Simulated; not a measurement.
# SiF2 (triplet): one geometry, many settings at a displaced geometry (v1), part 2 of 2

Gaussian basis; the settings change from run to run.

## Step 7: NEVPT2(6,4)/6-31G

in.yaml

```yaml
crystal:
  periodic: [false, false, false]
  atoms:
    - {symbol: F, position_ang: [-0.013196, -0.376830, 1.357705]}
    - {symbol: Si, position_ang: [-0.014029, 0.480612, 0.009045]}
    - {symbol: F, position_ang: [0.033935, -0.333662, -1.371076]}
basis:
  gaussian: {orbitals: 6-31G, point_charges: [{charge: 1.00, position_ang: [3.211, 0.739, -0.963]}]}
magnetization: {spin_polarized: false, initial_magnetization: 2}
correlation: {method: sc_nevpt2, electrons: outside_noble_gas, active_space: {window: {electrons: 6, orbitals: 4}}}
scf: {lower_state_search: off}
```

Run with:

```
$ dft run in.yaml --threads 1 --pin off --events-out ev --progress --plain --max-ram 2393MiB
```

What it wrote:

```text
Functional definition: HF
  name "HF"
  cite "Fock, Z. Phys. 61, 126 (1930) doi:10.1007/BF01340294"
  parent pbe
  exchange = exact_x
  correlation = 0
these checks for a lower state are left out or cut short: stability, starts, cluster_reference, orbital_swaps, neighbouring_geometries, increment
290 factors; integrals over basis functions are off by at most 1.5e-4 eV
mean field evaluation 1: about -13268.2717 eV, gradient 2.8e1 eV
mean field evaluation 2: about -13268.4430 eV, gradient 2.9e1 eV
mean field evaluation 4: about -13270.5646 eV, gradient 2.0e0 eV
mean field evaluation 8: about -13270.6179 eV, gradient 1.2e-1 eV
mean field -13270.61830648 eV, -487.6862276148 hartree, gradient 2.9e-6 eV, S^2 2.000000; 0 other end points of the search recorded, 0 dependent functions left out
reference -13270.61830648 eV, -487.6862276148 hartree; 17, 15 occupied and 14, 16 virtual orbitals, 290 factors
state -13270.63453142 eV, -487.6868238705 hartree
state -13270.63453142 eV, -487.6868238705 hartree; corrected -13278.17502127 eV, -487.9639317614 hartree
Total energy: -13278.17502127 eV, -487.9639317614 hartree
Checks for a lower state left out: stability, starts, cluster_reference, orbital_swaps, neighbouring_geometries, increment
```

Wall time 0.33 s (1 thread of Arm Neoverse V1, shared host).

From the report: 16 determinants; active occupations 2.00, 2.00, 1.00, 1.00.

## Step 8: NEVPT2(2,8)/def2-SVP

in.yaml

```yaml
crystal:
  periodic: [false, false, false]
  atoms:
    - {symbol: F, position_ang: [-0.013196, -0.376830, 1.357705]}
    - {symbol: Si, position_ang: [-0.014029, 0.480612, 0.009045]}
    - {symbol: F, position_ang: [0.033935, -0.333662, -1.371076]}
basis:
  gaussian: {orbitals: def2-SVP}
magnetization: {spin_polarized: false, initial_magnetization: 2}
hamiltonian: {pseudopotentials: {relativity: none}}
correlation: {method: sc_nevpt2, electrons: outside_noble_gas, active_space: {window: {electrons: 2, orbitals: 8}}}
```

Same command.

What it wrote:

```text
Functional definition: HF
  name "HF"
  cite "Fock, Z. Phys. 61, 126 (1930) doi:10.1007/BF01340294"
  parent pbe
  exchange = exact_x
  correlation = 0
422 factors; integrals over basis functions are off by at most 4.7e-4 eV
mean field evaluation 1: about -13264.6612 eV, gradient 3.0e1 eV
mean field evaluation 2: about -13264.6632 eV, gradient 3.0e1 eV
mean field evaluation 4: about -13266.8621 eV, gradient 2.3e0 eV
mean field evaluation 8: about -13266.8905 eV, gradient 1.2e-1 eV
mean field -13266.89059693 eV, -487.5492368157 hartree, gradient 1.4e-6 eV, S^2 2.000000; 0 other end points of the search recorded, 0 dependent functions left out
reference -13266.89059693 eV, -487.5492368157 hartree; 17, 15 occupied and 29, 31 virtual orbitals, 422 factors
state -13266.98607273 eV, -487.5527454866 hartree
state -13266.98607273 eV, -487.5527454866 hartree; corrected -13278.45746857 eV, -487.9743115083 hartree
Total energy: -13278.45746857 eV, -487.9743115083 hartree
```

Run time: 2.8 s. Hardware: 1 thread of Arm Neoverse V1, shared host.

From the report: 32 determinants; active occupations 1.00, 1.00, 0.00, 0.00, 0.00, 0.00, 0.00, 0.00.

## Step 9: BCCD on ROHF/6-31G

in.yaml

```yaml
crystal:
  periodic: [false, false, false]
  atoms:
    - {symbol: F, position_ang: [-0.013196, -0.376830, 1.357705]}
    - {symbol: Si, position_ang: [-0.014029, 0.480612, 0.009045]}
    - {symbol: F, position_ang: [0.033935, -0.333662, -1.371076]}
basis:
  gaussian: {orbitals: 6-31G}
magnetization: {spin_polarized: false, initial_magnetization: 2}
correlation: {method: bccd, electrons: valence}
output: {forces: true}
```

Same command.

What it wrote:

```text
Functional definition: HF
  name "HF"
  cite "Fock, Z. Phys. 61, 126 (1930) doi:10.1007/BF01340294"
  parent pbe
  exchange = exact_x
  correlation = 0
290 factors; integrals over basis functions are off by at most 1.5e-4 eV
mean field evaluation 1: about -13268.3055 eV, gradient 2.9e1 eV
mean field evaluation 2: about -13268.4733 eV, gradient 2.9e1 eV
mean field evaluation 4: about -13270.6480 eV, gradient 2.0e0 eV
mean field evaluation 8: about -13270.6999 eV, gradient 1.0e-1 eV
mean field evaluation 16: about -13268.3057 eV, gradient 2.9e1 eV
mean field -13270.70018737 eV, -487.6892366820 hartree, gradient 1.4e-6 eV, S^2 2.000000; 0 other end points of the search recorded, 0 dependent functions left out
mean field evaluation 32: about -13270.7381 eV, gradient 8.5e-2 eV
7 core orbitals not correlated: weight in the atoms' cores, before any rotation towards them, 1.000 or more for the frozen orbitals, at most 0.000 for the correlated occupied ones
reference -13270.70018737 eV, -487.6892366820 hartree; 10, 8 occupied and 14, 16 virtual orbitals, 290 factors
second order -7.48229696 eV of doubles, -0.02263938 eV of singles
cycle   1  -7.22854122 eV  change    2.8e-1 eV  update   8.3e-2
cycle   2  -7.44088891 eV  change   -2.1e-1 eV  update   2.7e-2
cycle   3  -7.49593249 eV  change   -5.5e-2 eV  update   1.7e-2
cycle   4  -7.48671788 eV  change    9.2e-3 eV  update   4.7e-3
cycle   5  -7.48217120 eV  change    4.5e-3 eV  update   2.2e-3
cycle   6  -7.48254430 eV  change   -3.7e-4 eV  update   7.3e-4
cycle   7  -7.48263790 eV  change   -9.4e-5 eV  update   3.2e-4
cycle   8  -7.48271448 eV  change   -7.7e-5 eV  update   1.0e-4
cycle   9  -7.48276739 eV  change   -5.3e-5 eV  update   4.3e-5
cycle  10  -7.48275977 eV  change    7.6e-6 eV  update   1.3e-5
cycle  11  -7.48275330 eV  change    6.5e-6 eV  update   5.6e-6
cycle  12  -7.48275307 eV  change    2.3e-7 eV  update   1.7e-6
the calculation of the forces begins
Total energy: -13278.18294043 eV, -487.9642227853 hartree
Atom 0 at    -0.013196    -0.376830     1.357705 Å, force     0.001788    -2.122075     3.353237 eV/Å
Atom 1 at    -0.014029     0.480612     0.009045 Å, force    -0.113592     4.015258    -0.128193 eV/Å
Atom 2 at     0.033935    -0.333662    -1.371076 Å, force     0.111804    -1.893183    -3.225044 eV/Å
Dipole moment:    -0.015476     0.529277     0.011461 e Å
```

Run time: 1.4 s. Hardware: 1 thread of Arm Neoverse V1, shared host.

From the report: correlation -7.4828 eV; largest double amplitude 0.02.

## Step 10: BCCD(T) on UHF/cc-pVDZ

in.yaml

```yaml
crystal:
  periodic: [false, false, false]
  atoms:
    - {symbol: F, position_ang: [-0.013196, -0.376830, 1.357705]}
    - {symbol: Si, position_ang: [-0.014029, 0.480612, 0.009045]}
    - {symbol: F, position_ang: [0.033935, -0.333662, -1.371076]}
basis:
  gaussian: {orbitals: cc-pVDZ, point_charges: [{charge: 0.50, position_ang: [4.229, 0.376, -0.734]}]}
magnetization: {spin_polarized: true, initial_magnetization: 2}
correlation: {method: bccd_t, electrons: outside_noble_gas}
accuracy: high
scf: {lower_state_search: light}
```

Launched as before.

What it wrote:

```text
Functional definition: HF
  name "HF"
  cite "Fock, Z. Phys. 61, 126 (1930) doi:10.1007/BF01340294"
  parent pbe
  exchange = exact_x
  correlation = 0
891 factors; integrals over basis functions are off by at most 3.1e-9 eV
mean field evaluation 1: about -13271.5979 eV, gradient 2.1e1 eV
mean field evaluation 2: about -13271.6527 eV, gradient 2.1e1 eV
mean field evaluation 4: about -13273.8067 eV, gradient 2.5e0 eV
mean field evaluation 8: about -13273.9171 eV, gradient 1.4e-1 eV
mean field evaluation 16: about -13273.9174 eV, gradient 2.6e-7 eV
mean field -13273.91741901 eV, -487.8074677642 hartree, gradient 1.7e-8 eV, S^2 2.003110; 0 other end points of the search recorded, 0 dependent functions left out
7 core orbitals not correlated: weight in the atoms' cores, before any rotation towards them, 1.000 or more for the frozen orbitals, at most 0.000 for the correlated occupied ones
reference -13273.91741901 eV, -487.8074677642 hartree; 10, 8 occupied and 29, 31 virtual orbitals, 891 factors
second order -11.68841900 eV of doubles, -0.00000000 eV of singles
cycle   1  -11.53542880 eV  change    1.5e-1 eV  update   8.5e-2
cycle   2  -11.78490627 eV  change   -2.5e-1 eV  update   2.9e-2
cycle   3  -11.85688629 eV  change   -7.2e-2 eV  update   1.7e-2
cycle   4  -11.84422255 eV  change    1.3e-2 eV  update   5.1e-3
cycle   5  -11.83898200 eV  change    5.2e-3 eV  update   2.2e-3
cycle   6  -11.84004211 eV  change   -1.1e-3 eV  update   7.9e-4
cycle   7  -11.84020431 eV  change   -1.6e-4 eV  update   3.7e-4
cycle   8  -11.84017676 eV  change    2.8e-5 eV  update   1.3e-4
cycle   9  -11.84019676 eV  change   -2.0e-5 eV  update   5.3e-5
cycle  10  -11.84019276 eV  change    4.0e-6 eV  update   1.7e-5
cycle  11  -11.84019487 eV  change   -2.1e-6 eV  update   8.1e-6
cycle  12  -11.84019734 eV  change   -2.5e-6 eV  update   2.7e-6
cycle  13  -11.84019609 eV  change    1.2e-6 eV  update   8.8e-7
cycle  14  -11.84019626 eV  change   -1.7e-7 eV  update   3.8e-7
cycle  15  -11.84019620 eV  change    5.9e-8 eV  update   1.7e-7
cycle  16  -11.84019629 eV  change   -8.7e-8 eV  update   8.7e-8
cycle  17  -11.84019626 eV  change    3.2e-8 eV  update   4.4e-8
cycle  18  -11.84019625 eV  change    1.0e-8 eV  update   2.7e-8
cycle  19  -11.84019556 eV  change    6.9e-7 eV  update   7.1e-8
cycle  20  -11.84019558 eV  change   -1.9e-8 eV  update   1.9e-8
cycle  21  -11.84019555 eV  change    2.5e-8 eV  update   7.5e-9
cycle  22  -11.84019555 eV  change  -8.7e-11 eV  update   3.8e-9
cycle  23  -11.84019555 eV  change  -8.5e-10 eV  update   1.8e-9
perturbative correction -0.24985689 eV, -0.0091820715 hartree
Total energy: -13286.00747146 eV, -488.2517689968 hartree
```

Run time: 6 s. Hardware: 1 thread of Arm Neoverse V1, shared host.

From the report: ⟨S²⟩ of the determinant 2.003 (pure triplet: 2.00); correlation -12.0901 eV; largest double amplitude 0.03.

## Step 11: All runs side by side

Where basis and cores are those of an earlier UCCSDT(Q)/cc-pVDZ run (-13286.0342 eV), and the records show the same count of frozen orbitals and kind of state, the miss against it is given; a blank cell means that this couldn't be shown.

| level | correlated | functions | energy (eV) | from UCCSDT(Q) (meV) | time |
| --- | --- | --- | --- | --- | --- |
| HF (ROHF)/cc-pVDZ |  | 46 | -13273.8816 | 12152.7 | 0.42 s |
| HF (ROHF)/def2-mTZVP |  | 60 | -13276.5755 |  | 0.57 s |
| CCSD on UHF/cc-pVDZ | outside noble gas | 46 | -13285.7851 | 249.2 | 13 s |
| MP2 on ROHF/6-31G* | all | 49 | -13284.7474 |  | 0.45 s |
| CCSD(T) on UHF/cc-pVDZ | valence | 46 | -13285.9901 | 44.1 | 2.2 s |
| NEVPT2(6,4)/6-31G (beside a point charge) | outside noble gas | 31 | -13278.1750 |  | 0.33 s |
| NEVPT2(2,8)/def2-SVP | outside noble gas | 46 | -13278.4575 |  | 2.8 s |
| BCCD on ROHF/6-31G | valence | 31 | -13278.1829 |  | 1.4 s |
| BCCD(T) on UHF/cc-pVDZ (beside a point charge) | outside noble gas | 46 | -13286.0075 |  | 6 s |

## Step 12: Results

This closing draws on all 2 parts.

| quantity | value |
| --- | --- |
| runs | 9 |
| quickest | NEVPT2(6,4)/6-31G (beside a point charge), 0.33 s |
| slowest | CCSD on UHF/cc-pVDZ, 13 s |

What this shows: Total energies in different bases, with other cores or another treatment of relativity can't be set against each other. CCSD on UHF/cc-pVDZ took 38 times as long as NEVPT2(6,4)/6-31G (beside a point charge); the jobs differ in more than the method. Among the correlated runs with a miss given, it spans +44 to +249 meV. Hartree-Fock, CASSCF and CASCI lack dynamic correlation by design.
